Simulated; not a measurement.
# SiH4 (singlet): wB97X-V, wB97M-V, B2PLYP over a scan of the scale of all distances, cc-pVDZ, part 2 of 3

Gaussian basis; cc-pVDZ, all electrons in the functionals, frozen cores in the correlation of double hybrids and RPA. Earlier steps stand in the parts before.

## Step 13: wB97M-V, 1.288

in.yaml reads:

```yaml
crystal:
  periodic: [false, false, false]
  atoms:
    - {symbol: Si, position_ang: [0.000000, 0.000000, 0.000000]}
    - {symbol: H, position_ang: [1.102335, 1.106064, 1.103598]}
    - {symbol: H, position_ang: [-1.107102, -1.100498, 1.104390]}
    - {symbol: H, position_ang: [-1.100893, 1.101929, -1.109160]}
    - {symbol: H, position_ang: [1.105659, -1.107494, -1.098827]}
basis:
  gaussian: {orbitals: cc-pVDZ}
hamiltonian: {xc: {name: wB97M-V}}
output: {orbitals: {seedname: orbitals}}
```

Run with:

```
> dft run in.yaml --threads 1 --pin off --events-out ev --progress --plain --max-ram 2393MiB
```

Output:

```text
Functional definition: wB97M-V
  name "wB97M-V"
  cite "Mardirossian & Head-Gordon, J. Chem. Phys. 144, 214110 (2016) doi:10.1063/1.4952647"
  cite "Becke, J. Chem. Phys. 107, 8554 (1997) doi:10.1063/1.475007"
  cite "Vydrov & Van Voorhis, J. Chem. Phys. 133, 244103 (2010) doi:10.1063/1.3521275"
  # Of w^i u^j: cxij and so on, Table III.
  parameter omega = 0.3/bohr
  parameter cx = 0.15
  parameter cx01 = 1.007
  parameter cx10 = 0.259
  parameter css00 = 0.443
  parameter css04 = -1.437
  parameter css10 = -4.535
  parameter css20 = -3.390
  parameter css43 = 4.278
  parameter cos00 = 1.000
  parameter cos10 = 1.358
  parameter cos20 = 2.924
  parameter cos21 = -8.812
  parameter cos60 = -1.390
  parameter cos61 = 9.142
  parameter b = 6.0
  parameter c = 0.01
  gx(w, u) = 1 - cx + cx01*u + cx10*w
  gss(w, u) = css00 + css04*u^4 + css10*w + css20*w^2 + css43*w^4*u^3
  gos(w, u) = cos00 + cos10*w + (cos20 + cos21*u)*w^2 + (cos60 + cos61*u)*w^6
  exchange = spin_sum(e_x_unif_sr(omega)*gx(b97_w, b97_u_x)) + cx*exact_x_sr(omega) + exact_x_lr(omega)
  correlation = spin_sum(e_c_pw_mod_same_spin*gss(b97_w, b97_u_same))
      + integral(e_c_pw_mod_opposite_spin*gos(b97_w_opposite, b97_u_opposite)) + vv10(b, c)
361 factors; integrals over basis functions are off by at most 8.4e-4 eV
143 factors; integrals over basis functions are off by at most 1.1e-5 eV
mean field evaluation 1: about -7937.0492 eV, gradient 5.8e0 eV
mean field evaluation 2: about -7937.1936 eV, gradient 2.5e0 eV
mean field evaluation 4: about -7937.2224 eV, gradient 4.4e-2 eV
mean field evaluation 8: about -7937.2156 eV, gradient 2.0e-3 eV
mean field -7937.21556224 eV, -291.6872918745 hartree, gradient 2.1e-5 eV, S^2 0.000000; 0 other end points of the search recorded, 0 dependent functions left out
reference -7937.21559880 eV, -291.6872932180 hartree; 9, 9 occupied and 29, 29 virtual orbitals, 361 factors
Total energy: -7937.21559880 eV, -291.6872932180 hartree
```

Wall time 0.85 s (1 thread of Intel Xeon Platinum 8488C, shared host).

From 1.000: +88.3 kcal/mol.

## Step 14: wB97M-V, 1.475

in.yaml reads:

```yaml
crystal:
  periodic: [false, false, false]
  atoms:
    - {symbol: Si, position_ang: [0.000000, 0.000000, 0.000000]}
    - {symbol: H, position_ang: [1.262379, 1.266649, 1.263825]}
    - {symbol: H, position_ang: [-1.267838, -1.260276, 1.264732]}
    - {symbol: H, position_ang: [-1.260727, 1.261914, -1.270195]}
    - {symbol: H, position_ang: [1.266186, -1.268287, -1.258362]}
basis:
  gaussian: {orbitals: cc-pVDZ}
magnetization: {spin_polarized: true, initial_magnetization: 0}
hamiltonian: {xc: {name: wB97M-V}}
output: {orbitals: {seedname: orbitals}}
```

Launched as before.

Output:

```text
Functional definition: wB97M-V
  name "wB97M-V"
  cite "Mardirossian & Head-Gordon, J. Chem. Phys. 144, 214110 (2016) doi:10.1063/1.4952647"
  cite "Becke, J. Chem. Phys. 107, 8554 (1997) doi:10.1063/1.475007"
  cite "Vydrov & Van Voorhis, J. Chem. Phys. 133, 244103 (2010) doi:10.1063/1.3521275"
  # Of w^i u^j: cxij and so on, Table III.
  parameter omega = 0.3/bohr
  parameter cx = 0.15
  parameter cx01 = 1.007
  parameter cx10 = 0.259
  parameter css00 = 0.443
  parameter css04 = -1.437
  parameter css10 = -4.535
  parameter css20 = -3.390
  parameter css43 = 4.278
  parameter cos00 = 1.000
  parameter cos10 = 1.358
  parameter cos20 = 2.924
  parameter cos21 = -8.812
  parameter cos60 = -1.390
  parameter cos61 = 9.142
  parameter b = 6.0
  parameter c = 0.01
  gx(w, u) = 1 - cx + cx01*u + cx10*w
  gss(w, u) = css00 + css04*u^4 + css10*w + css20*w^2 + css43*w^4*u^3
  gos(w, u) = cos00 + cos10*w + (cos20 + cos21*u)*w^2 + (cos60 + cos61*u)*w^6
  exchange = spin_sum(e_x_unif_sr(omega)*gx(b97_w, b97_u_x)) + cx*exact_x_sr(omega) + exact_x_lr(omega)
  correlation = spin_sum(e_c_pw_mod_same_spin*gss(b97_w, b97_u_same))
      + integral(e_c_pw_mod_opposite_spin*gos(b97_w_opposite, b97_u_opposite)) + vv10(b, c)
353 factors; integrals over basis functions are off by at most 1.4e-3 eV
143 factors; integrals over basis functions are off by at most 1.3e-5 eV
mean field evaluation 1: about -7933.1372 eV, gradient 5.5e0 eV
mean field evaluation 2: about -7933.3512 eV, gradient 3.4e0 eV
mean field evaluation 4: about -7933.4615 eV, gradient 3.7e-1 eV
mean field evaluation 8: about -7933.4726 eV, gradient 1.3e-2 eV
mean field evaluation 16: about -7933.2440 eV, gradient 1.5e0 eV
mean field -7933.47264355 eV, -291.5497421496 hartree, gradient 2.9e-5 eV, S^2 0.000000; 1 other end points of the search recorded, 0 dependent functions left out
reference -7933.47268205 eV, -291.5497435644 hartree; 9, 9 occupied and 29, 29 virtual orbitals, 353 factors
Total energy: -7933.47268205 eV, -291.5497435644 hartree
```

Run time: 2.7 s. Hardware: 1 thread of Intel Xeon Platinum 8488C, shared host.

From the report: ⟨S²⟩ of the determinant 0.000 (pure singlet: 0.00).

From 1.000: +174.6 kcal/mol.

## Step 15: wB97M-V, 1.743

in.yaml reads:

```yaml
crystal:
  periodic: [false, false, false]
  atoms:
    - {symbol: Si, position_ang: [0.000000, 0.000000, 0.000000]}
    - {symbol: H, position_ang: [1.491747, 1.496793, 1.493456]}
    - {symbol: H, position_ang: [-1.498197, -1.489261, 1.494527]}
    - {symbol: H, position_ang: [-1.489795, 1.491197, -1.500983]}
    - {symbol: H, position_ang: [1.496246, -1.498728, -1.487000]}
basis:
  gaussian: {orbitals: cc-pVDZ}
magnetization: {spin_polarized: true, initial_magnetization: 0}
hamiltonian: {xc: {name: wB97M-V}}
output: {orbitals: {seedname: orbitals}}
```

The command is unchanged.

Output:

```text
Functional definition: wB97M-V
  name "wB97M-V"
  cite "Mardirossian & Head-Gordon, J. Chem. Phys. 144, 214110 (2016) doi:10.1063/1.4952647"
  cite "Becke, J. Chem. Phys. 107, 8554 (1997) doi:10.1063/1.475007"
  cite "Vydrov & Van Voorhis, J. Chem. Phys. 133, 244103 (2010) doi:10.1063/1.3521275"
  # Of w^i u^j: cxij and so on, Table III.
  parameter omega = 0.3/bohr
  parameter cx = 0.15
  parameter cx01 = 1.007
  parameter cx10 = 0.259
  parameter css00 = 0.443
  parameter css04 = -1.437
  parameter css10 = -4.535
  parameter css20 = -3.390
  parameter css43 = 4.278
  parameter cos00 = 1.000
  parameter cos10 = 1.358
  parameter cos20 = 2.924
  parameter cos21 = -8.812
  parameter cos60 = -1.390
  parameter cos61 = 9.142
  parameter b = 6.0
  parameter c = 0.01
  gx(w, u) = 1 - cx + cx01*u + cx10*w
  gss(w, u) = css00 + css04*u^4 + css10*w + css20*w^2 + css43*w^4*u^3
  gos(w, u) = cos00 + cos10*w + (cos20 + cos21*u)*w^2 + (cos60 + cos61*u)*w^6
  exchange = spin_sum(e_x_unif_sr(omega)*gx(b97_w, b97_u_x)) + cx*exact_x_sr(omega) + exact_x_lr(omega)
  correlation = spin_sum(e_c_pw_mod_same_spin*gss(b97_w, b97_u_same))
      + integral(e_c_pw_mod_opposite_spin*gos(b97_w_opposite, b97_u_opposite)) + vv10(b, c)
361 factors; integrals over basis functions are off by at most 9.5e-4 eV
143 factors; integrals over basis functions are off by at most 1.5e-5 eV
mean field evaluation 1: about -7928.0189 eV, gradient 7.8e0 eV
mean field evaluation 2: about -7928.2616 eV, gradient 7.4e0 eV
mean field evaluation 4: about -7928.8156 eV, gradient 4.1e-1 eV
mean field evaluation 8: about -7928.8257 eV, gradient 2.8e-2 eV
mean field evaluation 16: about -7928.9360 eV, gradient 7.5e-1 eV
mean field evaluation 32: about -7929.3888 eV, gradient 1.2e-5 eV
mean field evaluation 64: about -7929.3976 eV, gradient 1.6e-4 eV
mean field evaluation 96: about -7928.8258 eV, gradient 7.8e-3 eV
mean field -7929.39757370 eV, -291.3999860948 hartree, gradient 2.9e-5 eV, S^2 1.354957; 9 other end points of the search recorded, 0 dependent functions left out
reference -7929.39761511 eV, -291.3999876164 hartree; 9, 9 occupied and 29, 29 virtual orbitals, 361 factors
Total energy: -7929.39761511 eV, -291.3999876164 hartree
```

Wall time 12 s (1 thread of Intel Xeon Platinum 8488C, shared host).

From the report: ⟨S²⟩ of the determinant 1.355 (pure singlet: 0.00). The determinant is far from a pure spin state, so its energy mixes those of several spin states (harmless only where they are near-degenerate, as at dissociation).

From 1.000: +268.6 kcal/mol.

## Step 16: wB97M-V, 2.012

in.yaml reads:

```yaml
crystal:
  periodic: [false, false, false]
  atoms:
    - {symbol: Si, position_ang: [0.000000, 0.000000, 0.000000]}
    - {symbol: H, position_ang: [1.721970, 1.727795, 1.723943]}
    - {symbol: H, position_ang: [-1.729416, -1.719101, 1.725180]}
    - {symbol: H, position_ang: [-1.719717, 1.721336, -1.732632]}
    - {symbol: H, position_ang: [1.727164, -1.730029, -1.716491]}
basis:
  gaussian: {orbitals: cc-pVDZ}
magnetization: {spin_polarized: true, initial_magnetization: 0}
hamiltonian: {xc: {name: wB97M-V}}
output: {forces: true, orbitals: {seedname: orbitals}}
```

The command is unchanged.

Output:

```text
Functional definition: wB97M-V
  name "wB97M-V"
  cite "Mardirossian & Head-Gordon, J. Chem. Phys. 144, 214110 (2016) doi:10.1063/1.4952647"
  cite "Becke, J. Chem. Phys. 107, 8554 (1997) doi:10.1063/1.475007"
  cite "Vydrov & Van Voorhis, J. Chem. Phys. 133, 244103 (2010) doi:10.1063/1.3521275"
  # Of w^i u^j: cxij and so on, Table III.
  parameter omega = 0.3/bohr
  parameter cx = 0.15
  parameter cx01 = 1.007
  parameter cx10 = 0.259
  parameter css00 = 0.443
  parameter css04 = -1.437
  parameter css10 = -4.535
  parameter css20 = -3.390
  parameter css43 = 4.278
  parameter cos00 = 1.000
  parameter cos10 = 1.358
  parameter cos20 = 2.924
  parameter cos21 = -8.812
  parameter cos60 = -1.390
  parameter cos61 = 9.142
  parameter b = 6.0
  parameter c = 0.01
  gx(w, u) = 1 - cx + cx01*u + cx10*w
  gss(w, u) = css00 + css04*u^4 + css10*w + css20*w^2 + css43*w^4*u^3
  gos(w, u) = cos00 + cos10*w + (cos20 + cos21*u)*w^2 + (cos60 + cos61*u)*w^6
  exchange = spin_sum(e_x_unif_sr(omega)*gx(b97_w, b97_u_x)) + cx*exact_x_sr(omega) + exact_x_lr(omega)
  correlation = spin_sum(e_c_pw_mod_same_spin*gss(b97_w, b97_u_same))
      + integral(e_c_pw_mod_opposite_spin*gos(b97_w_opposite, b97_u_opposite)) + vv10(b, c)
361 factors; integrals over basis functions are off by at most 2.5e-4 eV
143 factors; integrals over basis functions are off by at most 3.4e-5 eV
mean field evaluation 1: about -7923.4527 eV, gradient 1.1e1 eV
mean field evaluation 2: about -7922.4959 eV, gradient 1.6e1 eV
mean field evaluation 4: about -7925.3667 eV, gradient 2.9e-1 eV
mean field evaluation 8: about -7925.3660 eV, gradient 1.1e-2 eV
mean field evaluation 16: about -7925.5912 eV, gradient 1.4e0 eV
mean field evaluation 32: about -7927.9590 eV, gradient 1.0e-3 eV
mean field evaluation 64: about -7927.7017 eV, gradient 2.9e0 eV
mean field evaluation 96: about -7927.9590 eV, gradient 4.7e-3 eV
mean field evaluation 128: about -7925.7384 eV, gradient 5.7e0 eV
mean field evaluation 160: about -7927.9100 eV, gradient 6.9e-1 eV
mean field -7927.95901755 eV, -291.3471201315 hartree, gradient 1.1e-5 eV, S^2 2.338395; 14 other end points of the search recorded, 0 dependent functions left out
the calculation of the forces begins
reference -7927.95906223 eV, -291.3471217732 hartree; 9, 9 occupied and 29, 29 virtual orbitals, 361 factors
WARN: the results are in doubt because the forces break the atoms' symmetry
Total energy: -7927.95906223 eV, -291.3471217732 hartree
Atom 0 at     0.000000     0.000000     0.000000 Å, force     0.349866    -0.350195     0.352493 eV/Å
Atom 1 at     1.721970     1.727795     1.723943 Å, force    -0.383023    -0.341572    -0.383598 eV/Å
Atom 2 at    -1.729416    -1.719101     1.725180 Å, force     0.341933     0.382440    -0.383857 eV/Å
Atom 3 at    -1.719717     1.721336    -1.732632 Å, force     0.075338    -0.075409     0.075904 eV/Å
Atom 4 at     1.727164    -1.730029    -1.716491 Å, force    -0.384114     0.384736     0.339058 eV/Å
Dipole moment:    -0.144930     0.145066    -0.146018 e Å
In doubt: the forces break the atoms' symmetry
```

Wall time 18 s (1 thread of Intel Xeon Platinum 8488C, shared host).

From the report: ⟨S²⟩ of the determinant 2.338 (pure singlet: 0.00). The determinant is far from a pure spin state, so its energy mixes those of several spin states (harmless only where they are near-degenerate, as at dissociation). Mind the lines of doubt at the end of the log.

From 1.000: +301.7 kcal/mol.

## Step 17: wB97M-V, 2.431

in.yaml reads:

```yaml
crystal:
  periodic: [false, false, false]
  atoms:
    - {symbol: Si, position_ang: [0.000000, 0.000000, 0.000000]}
    - {symbol: H, position_ang: [2.080571, 2.087609, 2.082955]}
    - {symbol: H, position_ang: [-2.089568, -2.077105, 2.084450]}
    - {symbol: H, position_ang: [-2.077849, 2.079805, -2.093454]}
    - {symbol: H, position_ang: [2.086846, -2.090309, -2.073952]}
basis:
  gaussian: {orbitals: cc-pVDZ}
magnetization: {spin_polarized: true, initial_magnetization: 0}
hamiltonian: {xc: {name: wB97M-V}}
output: {forces: true, orbitals: {seedname: orbitals}}
```

The command is unchanged.

Output:

```text
Functional definition: wB97M-V
  name "wB97M-V"
  cite "Mardirossian & Head-Gordon, J. Chem. Phys. 144, 214110 (2016) doi:10.1063/1.4952647"
  cite "Becke, J. Chem. Phys. 107, 8554 (1997) doi:10.1063/1.475007"
  cite "Vydrov & Van Voorhis, J. Chem. Phys. 133, 244103 (2010) doi:10.1063/1.3521275"
  # Of w^i u^j: cxij and so on, Table III.
  parameter omega = 0.3/bohr
  parameter cx = 0.15
  parameter cx01 = 1.007
  parameter cx10 = 0.259
  parameter css00 = 0.443
  parameter css04 = -1.437
  parameter css10 = -4.535
  parameter css20 = -3.390
  parameter css43 = 4.278
  parameter cos00 = 1.000
  parameter cos10 = 1.358
  parameter cos20 = 2.924
  parameter cos21 = -8.812
  parameter cos60 = -1.390
  parameter cos61 = 9.142
  parameter b = 6.0
  parameter c = 0.01
  gx(w, u) = 1 - cx + cx01*u + cx10*w
  gss(w, u) = css00 + css04*u^4 + css10*w + css20*w^2 + css43*w^4*u^3
  gos(w, u) = cos00 + cos10*w + (cos20 + cos21*u)*w^2 + (cos60 + cos61*u)*w^6
  exchange = spin_sum(e_x_unif_sr(omega)*gx(b97_w, b97_u_x)) + cx*exact_x_sr(omega) + exact_x_lr(omega)
  correlation = spin_sum(e_c_pw_mod_same_spin*gss(b97_w, b97_u_same))
      + integral(e_c_pw_mod_opposite_spin*gos(b97_w_opposite, b97_u_opposite)) + vv10(b, c)
365 factors; integrals over basis functions are off by at most 2.2e-4 eV
143 factors; integrals over basis functions are off by at most 8.0e-5 eV
mean field evaluation 1: about -7916.8552 eV, gradient 1.3e1 eV
mean field evaluation 2: about -7882.9754 eV, gradient 5.6e1 eV
mean field evaluation 4: about -7921.3682 eV, gradient 5.2e0 eV
mean field evaluation 8: about -7921.6985 eV, gradient 9.0e-2 eV
mean field evaluation 16: about -7921.6986 eV, gradient 9.7e-5 eV
mean field evaluation 32: about -7926.9379 eV, gradient 6.3e-1 eV
mean field evaluation 64: about -7927.3064 eV, gradient 2.1e-1 eV
mean field evaluation 96: about -7927.3069 eV, gradient 2.3e-4 eV
mean field evaluation 128: about -7916.8552 eV, gradient 1.3e1 eV
mean field evaluation 160: about -7927.2740 eV, gradient 6.0e-1 eV
mean field evaluation 192: about -7926.6779 eV, gradient 1.0e0 eV
mean field evaluation 224: about -7927.3049 eV, gradient 1.6e-1 eV
mean field -7927.30688938 eV, -291.3231548632 hartree, gradient 3.4e-7 eV, S^2 2.863300; 14 other end points of the search recorded, 0 dependent functions left out
the calculation of the forces begins
reference -7927.30693791 eV, -291.3231566467 hartree; 9, 9 occupied and 29, 29 virtual orbitals, 365 factors
WARN: the results are in doubt because the forces break the atoms' symmetry
Total energy: -7927.30693791 eV, -291.3231566467 hartree
Atom 0 at     0.000000     0.000000     0.000000 Å, force    -0.081573    -0.081849    -0.081666 eV/Å
Atom 1 at     2.080571     2.087609     2.082955 Å, force    -0.009564    -0.009596    -0.009575 eV/Å
Atom 2 at    -2.089568    -2.077105     2.084450 Å, force     0.082021     0.081576    -0.072378 eV/Å
Atom 3 at    -2.077849     2.079805    -2.093454 Å, force     0.081587    -0.072196     0.082170 eV/Å
Atom 4 at     2.086846    -2.090309    -2.073952 Å, force    -0.072472     0.082064     0.081449 eV/Å
Dipole moment:     0.041267     0.041406     0.041314 e Å
In doubt: the forces break the atoms' symmetry
```

Wall time 31 s (1 thread of Intel Xeon Platinum 8488C, shared host).

From the report: ⟨S²⟩ of the determinant 2.863 (pure singlet: 0.00). The determinant is far from a pure spin state, so its energy mixes those of several spin states (harmless only where they are near-degenerate, as at dissociation). Mind the lines of doubt at the end of the log.

From 1.000: +316.8 kcal/mol.

## Step 18: B2PLYP, 0.866

in.yaml reads:

```yaml
crystal:
  periodic: [false, false, false]
  atoms:
    - {symbol: Si, position_ang: [0.000000, 0.000000, 0.000000]}
    - {symbol: H, position_ang: [0.741166, 0.743673, 0.742015]}
    - {symbol: H, position_ang: [-0.744371, -0.739931, 0.742548]}
    - {symbol: H, position_ang: [-0.740196, 0.740893, -0.745755]}
    - {symbol: H, position_ang: [0.743401, -0.744635, -0.738808]}
basis:
  gaussian: {orbitals: cc-pVDZ}
hamiltonian: {xc: {name: B2PLYP}}
correlation: {electrons: outside_noble_gas}
```

Launched as before.

Output, cut to the lines that bear on the results:

```text
Functional definition: B2PLYP
  name "B2PLYP"
  cite "Grimme, J. Chem. Phys. 124, 034108 (2006) doi:10.1063/1.2148954"
  cite "Becke, Phys. Rev. A 38, 3098 (1988) doi:10.1103/PhysRevA.38.3098"
  cite "Lee, Yang & Parr, Phys. Rev. B 37, 785 (1988) doi:10.1103/PhysRevB.37.785"
[...]
353 factors; integrals over basis functions are off by at most 7.2e-4 eV
[...]
mean field -7935.35335263 eV, -291.6188569336 hartree, gradient 5.6e-6 eV, S^2 0.000000; 0 other end points of the search recorded, 0 dependent functions left out
5 core orbitals not correlated: weight in the atoms' cores, before any rotation towards them, 1.000 or more for the frozen orbitals, at most 0.000 for the correlated occupied ones
reference -7935.35347665 eV, -291.6188614911 hartree; 4, 4 occupied and 29, 29 virtual orbitals, 353 factors
second order -3.90523436 eV of doubles, -0.00000000 eV of singles
Total energy: -7936.40788993 eV, -291.6576104643 hartree
```

Wall time 0.39 s (1 thread of Intel Xeon Platinum 8488C, shared host).

## Step 19: B2PLYP, 1.000

in.yaml reads:

```yaml
crystal:
  periodic: [false, false, false]
  atoms:
    - {symbol: Si, position_ang: [0.000000, 0.000000, 0.000000]}
    - {symbol: H, position_ang: [0.855850, 0.858745, 0.856831]}
    - {symbol: H, position_ang: [-0.859551, -0.854424, 0.857445]}
    - {symbol: H, position_ang: [-0.854730, 0.855535, -0.861149]}
    - {symbol: H, position_ang: [0.858431, -0.859856, -0.853127]}
basis:
  gaussian: {orbitals: cc-pVDZ}
hamiltonian: {xc: {name: B2PLYP}}
correlation: {electrons: outside_noble_gas}
```

The command is unchanged.

Output, cut to the lines that bear on the results:

```text
Functional definition: B2PLYP
  name "B2PLYP"
  cite "Grimme, J. Chem. Phys. 124, 034108 (2006) doi:10.1063/1.2148954"
  cite "Becke, Phys. Rev. A 38, 3098 (1988) doi:10.1103/PhysRevA.38.3098"
  cite "Lee, Yang & Parr, Phys. Rev. B 37, 785 (1988) doi:10.1103/PhysRevB.37.785"
[...]
353 factors; integrals over basis functions are off by at most 1.0e-3 eV
[...]
mean field -7937.44084243 eV, -291.6955707687 hartree, gradient 9.1e-6 eV, S^2 0.000000; 0 other end points of the search recorded, 0 dependent functions left out
5 core orbitals not correlated: weight in the atoms' cores, before any rotation towards them, 1.000 or more for the frozen orbitals, at most 0.000 for the correlated occupied ones
reference -7937.44096874 eV, -291.6955754106 hartree; 4, 4 occupied and 29, 29 virtual orbitals, 353 factors
second order -3.91459750 eV of doubles, -0.00000000 eV of singles
Total energy: -7938.49791007 eV, -291.7344172878 hartree
```

Run time: 0.39 s. Hardware: 1 thread of Intel Xeon Platinum 8488C, shared host.

## Step 20: B2PLYP, 1.102

in.yaml reads:

```yaml
crystal:
  periodic: [false, false, false]
  atoms:
    - {symbol: Si, position_ang: [0.000000, 0.000000, 0.000000]}
    - {symbol: H, position_ang: [0.943147, 0.946337, 0.944227]}
    - {symbol: H, position_ang: [-0.947225, -0.941575, 0.944905]}
    - {symbol: H, position_ang: [-0.941913, 0.942799, -0.948986]}
    - {symbol: H, position_ang: [0.945991, -0.947561, -0.940146]}
basis:
  gaussian: {orbitals: cc-pVDZ}
hamiltonian: {xc: {name: B2PLYP}}
correlation: {electrons: outside_noble_gas}
```

The command is unchanged.

Output, cut to the lines that bear on the results:

```text
Functional definition: B2PLYP
  name "B2PLYP"
  cite "Grimme, J. Chem. Phys. 124, 034108 (2006) doi:10.1063/1.2148954"
  cite "Becke, Phys. Rev. A 38, 3098 (1988) doi:10.1103/PhysRevA.38.3098"
  cite "Lee, Yang & Parr, Phys. Rev. B 37, 785 (1988) doi:10.1103/PhysRevB.37.785"
[...]
361 factors; integrals over basis functions are off by at most 6.5e-4 eV
[...]
mean field -7936.76253162 eV, -291.6706433060 hartree, gradient 2.0e-6 eV, S^2 0.000000; 0 other end points of the search recorded, 0 dependent functions left out
5 core orbitals not correlated: weight in the atoms' cores, before any rotation towards them, 1.000 or more for the frozen orbitals, at most 0.000 for the correlated occupied ones
reference -7936.76266247 eV, -291.6706481147 hartree; 4, 4 occupied and 29, 29 virtual orbitals, 361 factors
second order -4.01512299 eV of doubles, -0.00000000 eV of singles
Total energy: -7937.84674567 eV, -291.7104874378 hartree
```

Wall time 0.42 s (1 thread of Intel Xeon Platinum 8488C, shared host).

From 1.000: +15.0 kcal/mol.

[end of part 2 of 3]
